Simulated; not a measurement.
### Question
PtS in space group P4_2/mmc (No. 131; Pt on 2c, S on 2e) is relaxed with PBE (plane waves, PAW). What lattice parameters of the conventional cell result?

### Answer
a = 3.532 Å, c = 6.111 Å.

### Question
Is it a metal or does it have a gap at this level?

### Answer
A gap of 0.41 eV, direct.

Measured, for comparison: gap (eV) 0.80 [room temperature; as given in M. J. van Setten, M. Giantomassi, X. Gonze et al., Physical review. B. (2017), arXiv:1709.07349] against 0.41 (no spin–orbit coupling). The calculation is for a static lattice.

The first step of the workflow began from a Materials Project structure, measured or hypothetical; the Crystallography Open Database files this formula in space group No. 131, but the cells were not matched. Whether it is the stable phase at ambient conditions was not checked. The PBE relaxation kept the symmetry of its start; whether a distortion lowers the energy is not shown. No spin polarisation was allowed. Scalar-relativistic: spin–orbit coupling is off unless named, which matters more the heavier the elements.

Potentials: the earlier of the program's two PAW sets.
